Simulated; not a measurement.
# SiN+ (singlet): from Hartree-Fock to the top rungs at distance Si1–N2 = 3.342 Å, cc-pVDZ, part 2 of 3

Gaussian basis; cc-pVDZ, core rule «outside noble gas», up to 6 orbitals frozen. The steps go on from the part before.

**9. CCSDTQ on RHF**

File in.yaml:

```yaml
crystal:
  periodic: [false, false, false]
  atoms:
    - {symbol: Si, position_ang: [0.000000, 0.000000, 0.000000]}
    - {symbol: N, position_ang: [0.000000, 0.000000, 3.342000]}
basis:
  gaussian: {orbitals: cc-pVDZ}
total_charge: 1
magnetization: {spin_polarized: false}
correlation: {method: ccsdtq, electrons: outside_noble_gas}
```

On the command line:

```bash
dft run in.yaml --threads 1 --pin off --events-out ev --progress --plain --max-ram 2393MiB
```

Output:

```text
Functional definition: HF
  name "HF"
  cite "Fock, Z. Phys. 61, 126 (1930) doi:10.1007/BF01340294"
  parent pbe
  exchange = exact_x
  correlation = 0
552 factors; integrals over basis functions are off by at most 9.4e-8 eV
mean field evaluation 1: about -9316.3876 eV, gradient 3.9e1 eV
mean field evaluation 2: about -9316.3884 eV, gradient 3.9e1 eV
mean field evaluation 4: about -9318.6071 eV, gradient 2.9e1 eV
mean field evaluation 8: about -9325.3345 eV, gradient 5.6e0 eV
mean field evaluation 16: about -9325.4975 eV, gradient 1.7e-6 eV
mean field evaluation 32: about -9325.4990 eV, gradient 6.6e-2 eV
mean field evaluation 64: about -9325.4102 eV, gradient 2.6e0 eV
mean field evaluation 96: about -9320.8902 eV, gradient 4.9e-1 eV
mean field evaluation 128: about -9321.3301 eV, gradient 5.6e-1 eV
mean field evaluation 160: about -9320.8888 eV, gradient 2.9e-2 eV
mean field evaluation 192: about -9319.0795 eV, gradient 1.8e0 eV
mean field -9325.49746865 eV, -342.7057109235 hartree, gradient 2.9e-6 eV, S^2 0.000000; 5 other end points of the search recorded, 0 dependent functions left out; unrestricted orbitals would lower it
mean field evaluation 224: about -9330.8753 eV, gradient 9.2e-1 eV
mean field evaluation 256: about -9324.1140 eV, gradient 2.1e-6 eV
mean field evaluation 288: about -9330.8051 eV, gradient 1.8e-1 eV
mean field evaluation 320: about -9327.2915 eV, gradient 2.8e0 eV
mean field evaluation 352: about -9330.6584 eV, gradient 4.1e0 eV
mean field evaluation 384: about -9325.2740 eV, gradient 3.8e0 eV
mean field evaluation 416: about -9330.8825 eV, gradient 4.8e-3 eV
mean field evaluation 448: about -9330.7534 eV, gradient 1.1e0 eV
mean field evaluation 480: about -9330.8563 eV, gradient 4.8e-2 eV
mean field evaluation 512: about -9329.5790 eV, gradient 1.3e1 eV
mean field evaluation 544: about -9329.0473 eV, gradient 6.4e-1 eV
mean field evaluation 576: about -9330.6450 eV, gradient 1.6e-2 eV
mean field evaluation 608: about -9330.8341 eV, gradient 9.6e-2 eV
mean field evaluation 640: about -9330.7970 eV, gradient 3.9e-1 eV
mean field evaluation 672: about -9323.8949 eV, gradient 5.0e-1 eV
unrestricted determinant -9330.88271532 eV, -342.9036150886 hartree, S^2 2.0234
6 core orbitals not correlated: weight in the atoms' cores, before any rotation towards them, 1.000 or more for the frozen orbitals, at most 0.000 for the correlated occupied ones
reference -9325.49746865 eV, -342.7057109235 hartree; 4, 4 occupied and 22, 22 virtual orbitals, 552 factors
second order -5.41591457 eV of doubles, -0.00000000 eV of singles
cycle   1  -5.47842578 eV  change    -1.3e0 eV  update   1.5e-1
cycle   2  -6.22846229 eV  change   -7.5e-1 eV  update   1.1e-1
cycle   3  -6.67555122 eV  change   -4.5e-1 eV  update   8.2e-2
cycle   4  -6.98207660 eV  change   -3.1e-1 eV  update   6.5e-2
cycle   5  -7.19912327 eV  change   -2.2e-1 eV  update   5.2e-2
cycle   6  -7.89728606 eV  change   -7.0e-1 eV  update   4.2e-2
cycle   7  -7.77042215 eV  change    1.3e-1 eV  update   1.7e-2
cycle   8  -7.79625989 eV  change   -2.6e-2 eV  update   1.6e-2
cycle   9  -7.84257850 eV  change   -4.6e-2 eV  update   1.5e-2
cycle  10  -7.89790608 eV  change   -5.5e-2 eV  update   1.5e-2
cycle  11  -7.90630456 eV  change   -8.4e-3 eV  update   1.5e-2
cycle  12  -7.90793464 eV  change   -1.6e-3 eV  update   1.4e-2
cycle  13  -8.19525522 eV  change   -2.9e-1 eV  update   1.4e-2
cycle  14  -8.21477340 eV  change   -2.0e-2 eV  update   2.9e-2
cycle  15  -8.22582744 eV  change   -1.1e-2 eV  update   1.2e-2
cycle  16  -8.23111946 eV  change   -5.3e-3 eV  update   8.6e-3
cycle  17  -8.27243291 eV  change   -4.1e-2 eV  update   7.5e-3
cycle  18  -8.28998928 eV  change   -1.8e-2 eV  update   5.9e-3
cycle  19  -8.29702796 eV  change   -7.0e-3 eV  update   5.0e-3
cycle  20  -8.30350693 eV  change   -6.5e-3 eV  update   4.5e-3
cycle  21  -8.31165530 eV  change   -8.1e-3 eV  update   4.3e-3
cycle  22  -8.31507078 eV  change   -3.4e-3 eV  update   4.1e-3
cycle  23  -8.31455161 eV  change    5.2e-4 eV  update   4.1e-3
cycle  24  -8.31139296 eV  change    3.2e-3 eV  update   3.9e-3
cycle  25  -8.31183299 eV  change   -4.4e-4 eV  update   4.1e-3
cycle  26  -8.31387645 eV  change   -2.0e-3 eV  update   4.2e-3
cycle  27  -8.31367348 eV  change    2.0e-4 eV  update   4.3e-3
cycle  28  -8.31474413 eV  change   -1.1e-3 eV  update   4.4e-3
cycle  29  -8.31552213 eV  change   -7.8e-4 eV  update   4.3e-3
cycle  30  -8.31443578 eV  change    1.1e-3 eV  update   4.2e-3
cycle  31  -8.31464888 eV  change   -2.1e-4 eV  update   4.2e-3
cycle  32  -8.31491807 eV  change   -2.7e-4 eV  update   4.2e-3
cycle  33  -8.31512091 eV  change   -2.0e-4 eV  update   4.2e-3
cycle  34  -8.31406565 eV  change    1.1e-3 eV  update   4.2e-3
cycle  35  -8.31121113 eV  change    2.9e-3 eV  update   4.2e-3
cycle  36  -8.31107589 eV  change    1.4e-4 eV  update   4.3e-3
cycle  37  -8.31244254 eV  change   -1.4e-3 eV  update   4.3e-3
cycle  38  -8.31184873 eV  change    5.9e-4 eV  update   4.2e-3
cycle  39  -8.31189076 eV  change   -4.2e-5 eV  update   4.2e-3
cycle  40  -8.31286821 eV  change   -9.8e-4 eV  update   4.2e-3
cycle  41  -8.31342722 eV  change   -5.6e-4 eV  update   4.2e-3
cycle  42  -8.31560544 eV  change   -2.2e-3 eV  update   4.2e-3
cycle  43  -8.31629402 eV  change   -6.9e-4 eV  update   4.3e-3
cycle  44  -8.31573860 eV  change    5.6e-4 eV  update   4.1e-3
cycle  45  -8.31744036 eV  change   -1.7e-3 eV  update   4.4e-3
cycle  46  -8.32450240 eV  change   -7.1e-3 eV  update   8.5e-3
cycle  47  -8.32523880 eV  change   -7.4e-4 eV  update   4.3e-2
cycle  48  -8.33283674 eV  change   -7.6e-3 eV  update   5.7e-3
cycle  49  -8.33821897 eV  change   -5.4e-3 eV  update   3.5e-2
cycle  50  -8.35005809 eV  change   -1.2e-2 eV  update   8.9e-3
cycle  51  -8.34952563 eV  change    5.3e-4 eV  update   1.2e-2
cycle  52  -8.34963939 eV  change   -1.1e-4 eV  update   1.7e-2
cycle  53  -8.34959879 eV  change    4.1e-5 eV  update   2.5e-2
cycle  54  -8.34891126 eV  change    6.9e-4 eV  update   1.2e-2
cycle  55  -8.34610718 eV  change    2.8e-3 eV  update   2.9e-2
cycle  56  -8.34728913 eV  change   -1.2e-3 eV  update   2.5e-2
cycle  57  -8.34520404 eV  change    2.1e-3 eV  update   1.1e-2
cycle  58  -8.34409774 eV  change    1.1e-3 eV  update   1.5e-2
cycle  59  -8.34383927 eV  change    2.6e-4 eV  update   2.6e-2
cycle  60  -8.34169587 eV  change    2.1e-3 eV  update   1.4e-2
cycle  61  -8.34119207 eV  change    5.0e-4 eV  update   1.4e-2
cycle  62  -8.34045495 eV  change    7.4e-4 eV  update   7.3e-3
cycle  63  -8.33950864 eV  change    9.5e-4 eV  update   9.3e-3
cycle  64  -8.33900292 eV  change    5.1e-4 eV  update   3.2e-3
cycle  65  -8.33925999 eV  change   -2.6e-4 eV  update   1.5e-2
cycle  66  -8.33982507 eV  change   -5.7e-4 eV  update   1.9e-2
cycle  67  -8.33994380 eV  change   -1.2e-4 eV  update   1.7e-2
cycle  68  -8.34125712 eV  change   -1.3e-3 eV  update   3.3e-3
cycle  69  -8.34190861 eV  change   -6.5e-4 eV  update   5.5e-3
cycle  70  -8.34418464 eV  change   -2.3e-3 eV  update   2.9e-3
cycle  71  -8.34670015 eV  change   -2.5e-3 eV  update   1.8e-2
cycle  72  -8.34621277 eV  change    4.9e-4 eV  update   3.4e-3
cycle  73  -8.34526419 eV  change    9.5e-4 eV  update   4.6e-3
cycle  74  -8.34738132 eV  change   -2.1e-3 eV  update   1.3e-2
cycle  75  -8.34716829 eV  change    2.1e-4 eV  update   1.1e-2
cycle  76  -8.34695104 eV  change    2.2e-4 eV  update   5.1e-3
cycle  77  -8.34644802 eV  change    5.0e-4 eV  update   4.5e-3
cycle  78  -8.34836518 eV  change   -1.9e-3 eV  update   4.6e-3
cycle  79  -8.34684168 eV  change    1.5e-3 eV  update   6.7e-3
cycle  80  -8.34883551 eV  change   -2.0e-3 eV  update   7.5e-3
cycle  81  -8.34816313 eV  change    6.7e-4 eV  update   2.2e-2
cycle  82  -8.34846328 eV  change   -3.0e-4 eV  update   1.8e-2
cycle  83  -8.34822160 eV  change    2.4e-4 eV  update   1.6e-2
cycle  84  -8.34924846 eV  change   -1.0e-3 eV  update   1.3e-2
cycle  85  -8.34887080 eV  change    3.8e-4 eV  update   2.3e-2
cycle  86  -8.34793547 eV  change    9.4e-4 eV  update   7.9e-3
cycle  87  -8.34966314 eV  change   -1.7e-3 eV  update   4.4e-3
cycle  88  -8.34838906 eV  change    1.3e-3 eV  update   1.1e-2
cycle  89  -8.34839769 eV  change   -8.6e-6 eV  update   6.3e-3
cycle  90  -8.34859458 eV  change   -2.0e-4 eV  update   5.4e-3
cycle  91  -8.34845524 eV  change    1.4e-4 eV  update   2.7e-3
cycle  92  -8.34823815 eV  change    2.2e-4 eV  update   4.2e-3
cycle  93  -8.34835605 eV  change   -1.2e-4 eV  update   1.9e-3
cycle  94  -8.34858617 eV  change   -2.3e-4 eV  update   3.9e-3
cycle  95  -8.34840461 eV  change    1.8e-4 eV  update   1.3e-3
cycle  96  -8.34839260 eV  change    1.2e-5 eV  update   2.0e-3
cycle  97  -8.34817966 eV  change    2.1e-4 eV  update   4.2e-3
cycle  98  -8.34808242 eV  change    9.7e-5 eV  update   9.4e-3
cycle  99  -8.34829720 eV  change   -2.1e-4 eV  update   8.8e-3
cycle 100  -8.34821152 eV  change    8.6e-5 eV  update   9.2e-3
cycle 101  -8.34789293 eV  change    3.2e-4 eV  update   1.0e-2
cycle 102  -8.34788959 eV  change    3.3e-6 eV  update   5.8e-3
cycle 103  -8.34758724 eV  change    3.0e-4 eV  update   5.3e-3
cycle 104  -8.34731511 eV  change    2.7e-4 eV  update   3.1e-3
cycle 105  -8.34750375 eV  change   -1.9e-4 eV  update   5.6e-3
cycle 106  -8.34725793 eV  change    2.5e-4 eV  update   7.5e-3
cycle 107  -8.34732337 eV  change   -6.5e-5 eV  update   2.5e-3
cycle 108  -8.34745318 eV  change   -1.3e-4 eV  update   3.0e-3
cycle 109  -8.34754096 eV  change   -8.8e-5 eV  update   3.5e-3
cycle 110  -8.34743707 eV  change    1.0e-4 eV  update   5.0e-3
cycle 111  -8.34742653 eV  change    1.1e-5 eV  update   1.4e-3
cycle 112  -8.34751664 eV  change   -9.0e-5 eV  update   3.5e-3
cycle 113  -8.34757060 eV  change   -5.4e-5 eV  update   1.3e-3
cycle 114  -8.34760729 eV  change   -3.7e-5 eV  update   1.4e-3
cycle 115  -8.34734891 eV  change    2.6e-4 eV  update   1.8e-3
cycle 116  -8.34741838 eV  change   -6.9e-5 eV  update   2.9e-3
cycle 117  -8.34732829 eV  change    9.0e-5 eV  update   2.8e-3
cycle 118  -8.34747277 eV  change   -1.4e-4 eV  update   3.6e-3
cycle 119  -8.34742141 eV  change    5.1e-5 eV  update   4.2e-3
cycle 120  -8.34731731 eV  change    1.0e-4 eV  update   2.7e-3
cycle 121  -8.34739233 eV  change   -7.5e-5 eV  update   3.7e-3
cycle 122  -8.34761752 eV  change   -2.3e-4 eV  update   3.4e-3
cycle 123  -8.34761327 eV  change    4.3e-6 eV  update   1.8e-3
cycle 124  -8.34753332 eV  change    8.0e-5 eV  update   1.7e-3
cycle 125  -8.34762528 eV  change   -9.2e-5 eV  update   1.5e-3
cycle 126  -8.34774303 eV  change   -1.2e-4 eV  update   2.1e-3
cycle 127  -8.34801624 eV  change   -2.7e-4 eV  update   1.8e-3
cycle 128  -8.34816335 eV  change   -1.5e-4 eV  update   1.2e-3
cycle 129  -8.34818522 eV  change   -2.2e-5 eV  update   1.3e-3
cycle 130  -8.34821081 eV  change   -2.6e-5 eV  update   1.4e-3
cycle 131  -8.34854093 eV  change   -3.3e-4 eV  update   1.6e-3
cycle 132  -8.34836444 eV  change    1.8e-4 eV  update   1.4e-3
cycle 133  -8.34815610 eV  change    2.1e-4 eV  update   1.5e-3
cycle 134  -8.34826083 eV  change   -1.0e-4 eV  update   2.1e-3
cycle 135  -8.34825597 eV  change    4.9e-6 eV  update   2.3e-3
cycle 136  -8.34789756 eV  change    3.6e-4 eV  update   2.6e-3
cycle 137  -8.34831073 eV  change   -4.1e-4 eV  update   1.7e-3
cycle 138  -8.34813239 eV  change    1.8e-4 eV  update   1.3e-3
cycle 139  -8.34801067 eV  change    1.2e-4 eV  update   2.5e-3
cycle 140  -8.34858243 eV  change   -5.7e-4 eV  update   4.0e-3
cycle 141  -8.34872859 eV  change   -1.5e-4 eV  update   4.7e-3
cycle 142  -8.34866610 eV  change    6.2e-5 eV  update   2.8e-3
cycle 143  -8.34872080 eV  change   -5.5e-5 eV  update   8.8e-3
cycle 144  -8.34897749 eV  change   -2.6e-4 eV  update   1.3e-2
cycle 145  -8.34983050 eV  change   -8.5e-4 eV  update   1.6e-2
cycle 146  -8.35048963 eV  change   -6.6e-4 eV  update   3.2e-3
cycle 147  -8.35077701 eV  change   -2.9e-4 eV  update   3.8e-3
cycle 148  -8.35095577 eV  change   -1.8e-4 eV  update   6.8e-3
cycle 149  -8.35115401 eV  change   -2.0e-4 eV  update   7.0e-3
cycle 150  -8.35085322 eV  change    3.0e-4 eV  update   6.0e-3
cycle 151  -8.35069436 eV  change    1.6e-4 eV  update   3.8e-3
cycle 152  -8.35124536 eV  change   -5.5e-4 eV  update   2.4e-3
cycle 153  -8.35137672 eV  change   -1.3e-4 eV  update   4.0e-3
cycle 154  -8.35095449 eV  change    4.2e-4 eV  update   2.4e-3
cycle 155  -8.35120184 eV  change   -2.5e-4 eV  update   1.9e-3
cycle 156  -8.35078436 eV  change    4.2e-4 eV  update   8.7e-3
cycle 157  -8.35037307 eV  change    4.1e-4 eV  update   9.3e-3
cycle 158  -8.35034680 eV  change    2.6e-5 eV  update   1.1e-3
cycle 159  -8.35036280 eV  change   -1.6e-5 eV  update   2.7e-3
cycle 160  -8.35028109 eV  change    8.2e-5 eV  update   3.0e-3
cycle 161  -8.35009236 eV  change    1.9e-4 eV  update   1.7e-3
cycle 162  -8.35010346 eV  change   -1.1e-5 eV  update   1.9e-3
cycle 163  -8.35009490 eV  change    8.6e-6 eV  update   1.3e-3
cycle 164  -8.35004491 eV  change    5.0e-5 eV  update   1.4e-3
cycle 165  -8.35016330 eV  change   -1.2e-4 eV  update   1.1e-3
cycle 166  -8.35032142 eV  change   -1.6e-4 eV  update   1.3e-3
cycle 167  -8.35037782 eV  change   -5.6e-5 eV  update   9.7e-4
cycle 168  -8.35046087 eV  change   -8.3e-5 eV  update   1.1e-3
cycle 169  -8.35060369 eV  change   -1.4e-4 eV  update   2.1e-3
cycle 170  -8.35082803 eV  change   -2.2e-4 eV  update   2.7e-3
cycle 171  -8.35082063 eV  change    7.4e-6 eV  update   2.2e-3
cycle 172  -8.35090365 eV  change   -8.3e-5 eV  update   1.8e-3
cycle 173  -8.35077983 eV  change    1.2e-4 eV  update   1.4e-3
cycle 174  -8.35073993 eV  change    4.0e-5 eV  update   2.4e-3
cycle 175  -8.35095373 eV  change   -2.1e-4 eV  update   1.9e-3
cycle 176  -8.35102578 eV  change   -7.2e-5 eV  update   2.4e-3
cycle 177  -8.35097997 eV  change    4.6e-5 eV  update   3.1e-3
cycle 178  -8.35089575 eV  change    8.4e-5 eV  update   3.4e-3
cycle 179  -8.35090916 eV  change   -1.3e-5 eV  update   3.4e-3
cycle 180  -8.35091677 eV  change   -7.6e-6 eV  update   3.3e-3
cycle 181  -8.35079622 eV  change    1.2e-4 eV  update   1.0e-3
cycle 182  -8.35091248 eV  change   -1.2e-4 eV  update   1.8e-3
cycle 183  -8.35134301 eV  change   -4.3e-4 eV  update   3.1e-3
cycle 184  -8.35130451 eV  change    3.9e-5 eV  update   1.1e-3
cycle 185  -8.35159022 eV  change   -2.9e-4 eV  update   1.1e-3
cycle 186  -8.35162094 eV  change   -3.1e-5 eV  update   9.3e-4
cycle 187  -8.35149033 eV  change    1.3e-4 eV  update   1.0e-3
cycle 188  -8.35151748 eV  change   -2.7e-5 eV  update   2.6e-3
cycle 189  -8.35175876 eV  change   -2.4e-4 eV  update   3.5e-3
cycle 190  -8.35188485 eV  change   -1.3e-4 eV  update   5.5e-3
cycle 191  -8.35204776 eV  change   -1.6e-4 eV  update   3.2e-3
cycle 192  -8.35196288 eV  change    8.5e-5 eV  update   2.1e-3
cycle 193  -8.35195841 eV  change    4.5e-6 eV  update   1.5e-3
cycle 194  -8.35207645 eV  change   -1.2e-4 eV  update   7.6e-4
cycle 195  -8.35207733 eV  change   -8.8e-7 eV  update   1.1e-3
cycle 196  -8.35205610 eV  change    2.1e-5 eV  update   1.0e-3
cycle 197  -8.35202966 eV  change    2.6e-5 eV  update   6.1e-4
cycle 198  -8.35207268 eV  change   -4.3e-5 eV  update   7.1e-4
cycle 199  -8.35199961 eV  change    7.3e-5 eV  update   6.3e-4
cycle 200  -8.35201240 eV  change   -1.3e-5 eV  update   7.6e-4
cycle 201  -8.35189743 eV  change    1.1e-4 eV  update   5.6e-4
cycle 202  -8.35184962 eV  change    4.8e-5 eV  update   1.9e-3
cycle 203  -8.35196417 eV  change   -1.1e-4 eV  update   1.1e-3
cycle 204  -8.35215410 eV  change   -1.9e-4 eV  update   1.4e-3
cycle 205  -8.35205933 eV  change    9.5e-5 eV  update   7.7e-4
cycle 206  -8.35214869 eV  change   -8.9e-5 eV  update   1.1e-3
cycle 207  -8.35212887 eV  change    2.0e-5 eV  update   8.0e-4
cycle 208  -8.35222471 eV  change   -9.6e-5 eV  update   2.5e-3
cycle 209  -8.35210233 eV  change    1.2e-4 eV  update   1.5e-3
cycle 210  -8.35208638 eV  change    1.6e-5 eV  update   7.2e-4
cycle 211  -8.35205884 eV  change    2.8e-5 eV  update   6.0e-4
cycle 212  -8.35235977 eV  change   -3.0e-4 eV  update   5.9e-4
cycle 213  -8.35250096 eV  change   -1.4e-4 eV  update   5.8e-4
cycle 214  -8.35239417 eV  change    1.1e-4 eV  update   8.0e-4
cycle 215  -8.35253064 eV  change   -1.4e-4 eV  update   1.2e-3
cycle 216  -8.35236417 eV  change    1.7e-4 eV  update   1.7e-3
cycle 217  -8.35228142 eV  change    8.3e-5 eV  update   2.8e-3
cycle 218  -8.35235511 eV  change   -7.4e-5 eV  update   1.9e-3
cycle 219  -8.35236673 eV  change   -1.2e-5 eV  update   1.2e-3
cycle 220  -8.35238983 eV  change   -2.3e-5 eV  update   6.9e-4
cycle 221  -8.35254296 eV  change   -1.5e-4 eV  update   6.1e-4
cycle 222  -8.35266170 eV  change   -1.2e-4 eV  update   1.1e-3
cycle 223  -8.35269876 eV  change   -3.7e-5 eV  update   1.8e-3
cycle 224  -8.35279319 eV  change   -9.4e-5 eV  update   8.2e-4
cycle 225  -8.35275489 eV  change    3.8e-5 eV  update   9.2e-4
cycle 226  -8.35257245 eV  change    1.8e-4 eV  update   1.4e-3
cycle 227  -8.35253796 eV  change    3.4e-5 eV  update   5.8e-3
cycle 228  -8.35247688 eV  change    6.1e-5 eV  update   5.5e-3
cycle 229  -8.35243624 eV  change    4.1e-5 eV  update   1.6e-3
cycle 230  -8.35248705 eV  change   -5.1e-5 eV  update   7.6e-4
cycle 231  -8.35254834 eV  change   -6.1e-5 eV  update   1.1e-3
cycle 232  -8.35226345 eV  change    2.8e-4 eV  update   5.6e-4
cycle 233  -8.35235962 eV  change   -9.6e-5 eV  update   8.1e-4
cycle 234  -8.35237406 eV  change   -1.4e-5 eV  update   1.8e-3
cycle 235  -8.35235697 eV  change    1.7e-5 eV  update   2.3e-3
cycle 236  -8.35234459 eV  change    1.2e-5 eV  update   1.7e-3
cycle 237  -8.35236659 eV  change   -2.2e-5 eV  update   1.5e-3
cycle 238  -8.35228680 eV  change    8.0e-5 eV  update   7.2e-4
cycle 239  -8.35214047 eV  change    1.5e-4 eV  update   8.0e-4
cycle 240  -8.35205743 eV  change    8.3e-5 eV  update   4.7e-4
cycle 241  -8.35208170 eV  change   -2.4e-5 eV  update   6.3e-4
cycle 242  -8.35221943 eV  change   -1.4e-4 eV  update   8.1e-4
cycle 243  -8.35220511 eV  change    1.4e-5 eV  update   6.4e-4
cycle 244  -8.35218949 eV  change    1.6e-5 eV  update   4.6e-4
cycle 245  -8.35214637 eV  change    4.3e-5 eV  update   6.9e-4
cycle 246  -8.35217224 eV  change   -2.6e-5 eV  update   6.5e-4
cycle 247  -8.35217064 eV  change    1.6e-6 eV  update   1.8e-3
cycle 248  -8.35289849 eV  change   -7.3e-4 eV  update   2.4e-3
cycle 249  -8.35283959 eV  change    5.9e-5 eV  update   7.9e-4
cycle 250  -8.35292932 eV  change   -9.0e-5 eV  update   4.2e-4
cycle 251  -8.35306151 eV  change   -1.3e-4 eV  update   1.2e-3
cycle 252  -8.35325027 eV  change   -1.9e-4 eV  update   1.6e-3
cycle 253  -8.35328917 eV  change   -3.9e-5 eV  update   4.9e-4
cycle 254  -8.35347179 eV  change   -1.8e-4 eV  update   4.5e-4
cycle 255  -8.35365350 eV  change   -1.8e-4 eV  update   8.4e-4
cycle 256  -8.35363352 eV  change    2.0e-5 eV  update   6.4e-4
cycle 257  -8.35372732 eV  change   -9.4e-5 eV  update   1.7e-4
cycle 258  -8.35371156 eV  change    1.6e-5 eV  update   1.6e-4
cycle 259  -8.35371150 eV  change    5.3e-8 eV  update   1.7e-4
cycle 260  -8.35371257 eV  change   -1.1e-6 eV  update   1.4e-4
cycle 261  -8.35373653 eV  change   -2.4e-5 eV  update   1.9e-4
cycle 262  -8.35376068 eV  change   -2.4e-5 eV  update   2.6e-4
cycle 263  -8.35374770 eV  change    1.3e-5 eV  update   2.1e-4
cycle 264  -8.35374198 eV  change    5.7e-6 eV  update   2.2e-4
cycle 265  -8.35392176 eV  change   -1.8e-4 eV  update   2.6e-4
cycle 266  -8.35395390 eV  change   -3.2e-5 eV  update   2.1e-4
cycle 267  -8.35393830 eV  change    1.6e-5 eV  update   3.7e-4
cycle 268  -8.35392358 eV  change    1.5e-5 eV  update   2.1e-4
cycle 269  -8.35393494 eV  change   -1.1e-5 eV  update   4.5e-4
cycle 270  -8.35399967 eV  change   -6.5e-5 eV  update   9.2e-5
cycle 271  -8.35401499 eV  change   -1.5e-5 eV  update   2.1e-4
cycle 272  -8.35404672 eV  change   -3.2e-5 eV  update   2.7e-4
cycle 273  -8.35402875 eV  change    1.8e-5 eV  update   1.2e-4
cycle 274  -8.35402057 eV  change    8.2e-6 eV  update   8.4e-5
cycle 275  -8.35399090 eV  change    3.0e-5 eV  update   1.3e-4
cycle 276  -8.35398405 eV  change    6.9e-6 eV  update   1.1e-4
cycle 277  -8.35398125 eV  change    2.8e-6 eV  update   1.4e-4
cycle 278  -8.35397892 eV  change    2.3e-6 eV  update   1.1e-4
cycle 279  -8.35397931 eV  change   -3.9e-7 eV  update   1.2e-4
cycle 280  -8.35399559 eV  change   -1.6e-5 eV  update   8.9e-5
cycle 281  -8.35399519 eV  change    4.0e-7 eV  update   7.3e-5
cycle 282  -8.35398265 eV  change    1.3e-5 eV  update   7.4e-5
cycle 283  -8.35399159 eV  change   -8.9e-6 eV  update   1.4e-4
cycle 284  -8.35396175 eV  change    3.0e-5 eV  update   5.1e-5
cycle 285  -8.35395913 eV  change    2.6e-6 eV  update   7.2e-5
cycle 286  -8.35395880 eV  change    3.3e-7 eV  update   1.1e-4
cycle 287  -8.35396663 eV  change   -7.8e-6 eV  update   5.1e-5
cycle 288  -8.35397577 eV  change   -9.1e-6 eV  update   1.4e-4
cycle 289  -8.35396221 eV  change    1.4e-5 eV  update   5.1e-5
cycle 290  -8.35396388 eV  change   -1.7e-6 eV  update   1.1e-4
cycle 291  -8.35395335 eV  change    1.1e-5 eV  update   1.9e-4
cycle 292  -8.35396459 eV  change   -1.1e-5 eV  update   6.5e-5
cycle 293  -8.35392580 eV  change    3.9e-5 eV  update   7.4e-5
cycle 294  -8.35397925 eV  change   -5.3e-5 eV  update   7.7e-5
cycle 295  -8.35396083 eV  change    1.8e-5 eV  update   4.9e-5
cycle 296  -8.35396123 eV  change   -4.0e-7 eV  update   2.2e-4
cycle 297  -8.35395637 eV  change    4.9e-6 eV  update   2.1e-4
cycle 298  -8.35395742 eV  change   -1.1e-6 eV  update   1.4e-4
cycle 299  -8.35396122 eV  change   -3.8e-6 eV  update   2.6e-4
Error: not converged in 300 cycles: update norm 7.307e-5, energy change 4.799e-8 eV, smallest ratio of the change in the update to the step in singles and doubles: 4.6e-4
```

Wall time 8 min (1 thread of Arm Neoverse V1, shared host); peak memory 0.33 GiB.

The run did not converge; it gives no energy for the table.

[end of part 2 of 3]
